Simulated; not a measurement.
According to DFT-LDA with PAW potentials, Cu$_{3}$Pt in the Cu3Au type structure (Pm-3m) relaxes to a = 3.630 Å. Cu has 12 nearest neighbours from 2.57 Å (cuboctahedral); Pt has 12 nearest neighbours from 2.57 Å (cuboctahedral). Its formation energy from the elements is -0.13 eV/atom, with no fitted shifts.

Electronic character: metallic (no gap).

An equation-of-state fit gives a bulk modulus of 218 GPa. The relaxed-ion elastic constants in GPa are C11 = 268, C12 = 194, C44 = 103. The elastic constants imply a Debye temperature near 331 K. The highest mode at Γ lies at 248 cm⁻¹.

Measured, for comparison: ΔH_f (eV/atom) -0.11 [room temperature; 298 K; as given in Amanda Wang, Ryan Kingsbury, Matthew McDermott et al., Scientific Reports (2021), doi:10.1038/s41598-021-94550-5] against -0.13. The calculation is for a static lattice.

The first step of the workflow began from a Materials Project structure, measured or hypothetical; the Crystallography Open Database files this formula in space group No. 221, but the cells were not matched. Its standing as an ambient phase is unchecked. The cell was relaxed with LDA under the symmetry of its start; of distortions, only those at the zone centre were tested. No spin polarisation was allowed. As this level gives no gap, shear constants depend on the k-mesh and smearing (Fermi–Dirac, 0.1 eV here). As this level gives no gap, phonon frequencies hold no LO–TO term and depend on the k-mesh and smearing (Fermi–Dirac, 0.1 eV here). The references are the lowest solids computed at this level, not always the standard phases. Spin–orbit coupling is left out wherever it is not named.

Potentials: the later of the program's two PAW sets.
